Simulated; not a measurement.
# The cluster Ag2H (doublet): a spread of methods and bases

How do the results and run time of the cluster Ag2H (doublet) respond when the settings are drawn wide?

The runs use an electronic-structure code, Gaussian basis; the settings change from run to run.

2 further runs of the same task are left out: 2 set aside as unsound or not needed.

## 1. The relaxed structure

The structure was relaxed beforehand with r2SCAN-D4 in a triple-zeta def2 set. Ag takes a core potential in def2 sets; no spin-orbit term is included.

3 atoms, charge 0, spin multiplicity 2.

Atoms are counted from 1 here; the program's logs count them from 0.

Bond lengths: Ag1–Ag2 2.971 Å, Ag1–H3 1.701 Å, Ag2–H3 1.702 Å. Angles: Ag2–Ag1–H3 29.2°, Ag1–Ag2–H3 29.2°, Ag1–H3–Ag2 121.6°.

## 2. PBEsol/def2-SVP

This run has atoms shaken by 0.08 Å.

Contents of in.yaml:

```yaml
crystal:
  periodic: [false, false, false]
  atoms:
    - {symbol: Ag, position_ang: [0.844517, -0.558873, -1.036176]}
    - {symbol: Ag, position_ang: [-1.193926, 0.660145, 0.750160]}
    - {symbol: H, position_ang: [0.393041, -0.155303, 0.461165]}
basis:
  gaussian: {orbitals: def2-SVP}
magnetization: {spin_polarized: true, initial_magnetization: 1}
hamiltonian: {xc: {name: PBEsol}}
output: {forces: true}
```

Run with:

```
$ dft run in.yaml --threads 4 --pin off --events-out ev --progress --plain --max-ram 3916MiB
```

Log:

```text
Functional definition: PBEsol
  name "PBEsol"
  cite "Perdew et al., Phys. Rev. Lett. 100, 136406 (2008) doi:10.1103/PhysRevLett.100.136406"
  cite "Perdew, Burke & Ernzerhof, Phys. Rev. Lett. 77, 3865 (1996) doi:10.1103/PhysRevLett.77.3865"
  parent pbesol
  exchange = pbesol_x
  correlation = pbesol_c
622 factors; their error is unknown
mean field evaluation 1: about -8001.1948 eV, gradient 2.2e1 eV
mean field evaluation 2: about -7993.8585 eV, gradient 4.8e1 eV
mean field evaluation 4: about -8003.4530 eV, gradient 4.8e0 eV
mean field evaluation 8: about -8003.5934 eV, gradient 9.3e-2 eV
mean field evaluation 16: about -8003.5935 eV, gradient 7.8e-5 eV
mean field -8003.59346274 eV, -294.1266347252 hartree, gradient 7.8e-5 eV, S^2 0.753082; 1 other end points of the search recorded, 0 dependent functions left out
the calculation of the forces begins
reference -8003.59350615 eV, -294.1266363204 hartree; 20, 19 occupied and 47, 48 virtual orbitals, 622 factors
Total energy: -8003.59350615 eV, -294.1266363204 hartree
Atom 0 at     0.844517    -0.558873    -1.036176 Å, force     0.142545    -0.134993    -0.535219 eV/Å
Atom 1 at    -1.193926     0.660145     0.750160 Å, force     0.405422    -0.210477    -0.091599 eV/Å
Atom 2 at     0.393041    -0.155303     0.461165 Å, force    -0.547967     0.345470     0.626818 eV/Å
Dipole moment:    -0.053292     0.003751    -0.185204 e Å
```

Wall time 1.4 s (4 threads of Arm Neoverse V2, shared host).

Largest force 0.901 eV/Å, dipole 0.93 D, ⟨S²⟩ 0.753.

## 3. RPBE/def2-SVP

This run has D3(BJ) with three-body dispersion.

Contents of in.yaml:

```yaml
crystal:
  periodic: [false, false, false]
  atoms:
    - {symbol: Ag, position_ang: [0.820067, -0.472327, -1.177632]}
    - {symbol: Ag, position_ang: [-1.150133, 0.620160, 0.759047]}
    - {symbol: H, position_ang: [0.330066, -0.147833, 0.418585]}
basis:
  gaussian: {orbitals: def2-SVP}
magnetization: {spin_polarized: true, initial_magnetization: 1}
hamiltonian: {xc: {name: RPBE}, dispersion: d3bjatm}
scf: {omitted_lower_state_checks: [starts]}
```

Same command.

Log:

```text
Functional definition: RPBE
  name "RPBE"
  cite "Hammer, Hansen & Nørskov, Phys. Rev. B 59, 7413 (1999) doi:10.1103/PhysRevB.59.7413"
  cite "Perdew, Burke & Ernzerhof, Phys. Rev. Lett. 77, 3865 (1996) doi:10.1103/PhysRevLett.77.3865"
  parameter kappa = 0.804
  parameter beta = 0.06672455060314922
  exchange = rpbe_x(kappa = kappa, mu = beta*pi^2/3)
  correlation = pbe_c(beta = beta)
these checks for a lower state are left out or cut short: starts
622 factors; their error is unknown
mean field evaluation 1: about -8014.3380 eV, gradient 2.4e1 eV
mean field evaluation 2: about -8005.5366 eV, gradient 5.3e1 eV
mean field evaluation 4: about -8017.2553 eV, gradient 2.1e0 eV
mean field evaluation 8: about -8017.2740 eV, gradient 1.3e-1 eV
mean field evaluation 16: about -8017.2611 eV, gradient 5.0e-5 eV
mean field -8017.26107740 eV, -294.6289102997 hartree, gradient 6.3e-6 eV, S^2 0.752486; 0 other end points of the search recorded, 0 dependent functions left out
reference -8017.26111882 eV, -294.6289118219 hartree; 20, 19 occupied and 47, 48 virtual orbitals, 622 factors
Total energy: -8017.80454819 eV, -294.6488824827 hartree
Checks for a lower state left out: starts
```

It took 0.85 s on 4 threads of Arm Neoverse V2, shared host.

⟨S²⟩ 0.752.

## 4. B2GP-PLYP/def2-mTZVP

Set apart from the defaults: atoms shaken by 0.03 Å, a point charge of 1.00 e beside it.

Contents of in.yaml:

```yaml
crystal:
  periodic: [false, false, false]
  atoms:
    - {symbol: Ag, position_ang: [0.823382, -0.461632, -1.175663]}
    - {symbol: Ag, position_ang: [-1.123662, 0.633659, 0.772034]}
    - {symbol: H, position_ang: [0.350216, -0.094879, 0.417417]}
basis:
  gaussian: {orbitals: def2-mTZVP, point_charges: [{charge: 1.00, position_ang: [3.379, 0.011, 0.626]}]}
magnetization: {spin_polarized: true, initial_magnetization: 1}
hamiltonian: {xc: {name: B2GP-PLYP}}
output: {forces: true}
```

The command is unchanged.

Log (excerpt; [...] marks lines left out):

```text
Functional definition: B2GP-PLYP
  name "B2GP-PLYP"
  cite "Karton, Tarnopolsky, Lamère, Schatz & Martin, J. Phys. Chem. A 112, 12868 (2008) doi:10.1021/jp801805p"
  cite "Becke, Phys. Rev. A 38, 3098 (1988) doi:10.1103/PhysRevA.38.3098"
  cite "Lee, Yang & Parr, Phys. Rev. B 37, 785 (1988) doi:10.1103/PhysRevB.37.785"
[...]
809 factors; integrals over basis functions are off by at most 3.2e-4 eV
[...]
mean field -7995.60938956 eV, -293.8332254477 hartree, gradient 5.8e-6 eV, S^2 0.757117; 0 other end points of the search recorded, 0 dependent functions left out
reference -7995.60949302 eV, -293.8332292497 hartree; 20, 19 occupied and 49, 50 virtual orbitals, 809 factors
second order -13.22028540 eV of doubles, -0.00000000 eV of singles
[...]
Total energy: -8000.36879576 eV, -294.0081303995 hartree
Atom 0 at     0.823382    -0.461632    -1.175663 Å, force     1.378255     0.013774     0.060955 eV/Å
Atom 1 at    -1.123662     0.633659     0.772034 Å, force    -0.664616     0.244921     0.166042 eV/Å
Atom 2 at     0.350216    -0.094879     0.417417 Å, force     0.099257    -0.020553     0.560456 eV/Å
Dipole moment:    -1.871222     0.312770    -0.016774 e Å
```

Run time: 4.1 s. Hardware: 4 threads of Arm Neoverse V2, shared host.

Largest force 1.380 eV/Å, dipole 9.11 D, ⟨S²⟩ 0.757.

## 5. wPBEh/def2-TZVPD

Options: multiplicity 4, relativity set to none.

Contents of in.yaml:

```yaml
crystal:
  periodic: [false, false, false]
  atoms:
    - {symbol: Ag, position_ang: [0.820067, -0.472327, -1.177632]}
    - {symbol: Ag, position_ang: [-1.150133, 0.620160, 0.759047]}
    - {symbol: H, position_ang: [0.330066, -0.147833, 0.418585]}
basis:
  gaussian: {orbitals: def2-TZVPD}
magnetization: {spin_polarized: true, initial_magnetization: 3}
hamiltonian: {xc: {name: wPBEh}, pseudopotentials: {relativity: none}}
scf: {omitted_lower_state_checks: [starts]}
output: {forces: true}
```

The command is unchanged.

Log (excerpt; [...] marks lines left out):

```text
Functional definition: wPBEh
  name "wPBEh"
  cite "Heyd, Scuseria & Ernzerhof, J. Chem. Phys. 118, 8207 (2003) doi:10.1063/1.1564060"
  cite "Krukau, Vydrov, Izmaylov & Scuseria, J. Chem. Phys. 125, 224106 (2006) doi:10.1063/1.2404663"
  cite "Heyd & Scuseria, J. Chem. Phys. 120, 7274 (2004) doi:10.1063/1.1668634"
  cite "Ernzerhof & Perdew, J. Chem. Phys. 109, 3313 (1998) doi:10.1063/1.476928"
  cite "Perdew, Burke & Ernzerhof, Phys. Rev. Lett. 77, 3865 (1996) doi:10.1103/PhysRevLett.77.3865"
  parent pbe
[...]
856 factors; integrals over basis functions are off by at most 6.7e-4 eV
74 factors; integrals over basis functions are off by at most 6.1e-6 eV
[...]
mean field -8011.35565849 eV, -294.4118901576 hartree, gradient 3.6e-5 eV, S^2 3.755087; 0 other end points of the search recorded, 0 dependent functions left out
[...]
reference -8011.35570056 eV, -294.4118917036 hartree; 21, 18 occupied and 68, 71 virtual orbitals, 856 factors
Total energy: -8011.35570056 eV, -294.4118917036 hartree
Atom 0 at     0.820067    -0.472327    -1.177632 Å, force     0.331644    -0.214848    -0.979486 eV/Å
Atom 1 at    -1.150133     0.620160     0.759047 Å, force    -0.907087     0.472218     0.242032 eV/Å
Atom 2 at     0.330066    -0.147833     0.418585 Å, force     0.575443    -0.257371     0.737455 eV/Å
Dipole moment:     0.206747    -0.092576     0.262700 e Å
Checks for a lower state left out: starts
```

Wall time 2 s (4 threads of Arm Neoverse V2, shared host).

Largest force 1.056 eV/Å, dipole 1.67 D, ⟨S²⟩ 3.755.

## 6. The runs in one table

```
               level  charge  multiplicity              geometry  functions  energy (eV)    time
     PBEsol/def2-SVP       0             2                shaken         67    -8003.594   1.4 s
       RPBE/def2-SVP       0             2               relaxed         67    -8017.805  0.85 s
B2GP-PLYP/def2-mTZVP       0             2  shaken, point charge         69    -8000.369   4.1 s
    wPBEh/def2-TZVPD       0             4               relaxed         89    -8011.356     2 s
```

## 7. Results

| quantity | value |
| --- | --- |
| runs | 4 |
| quickest | RPBE/def2-SVP, 0.85 s |
| slowest | B2GP-PLYP/def2-mTZVP, 4.1 s |

In words: The runs differ in state or geometry as well as level, so their energies can't be set against each other. B2GP-PLYP/def2-mTZVP took 5 times as long as RPBE/def2-SVP. The jobs differ in tasks and options as well as level.
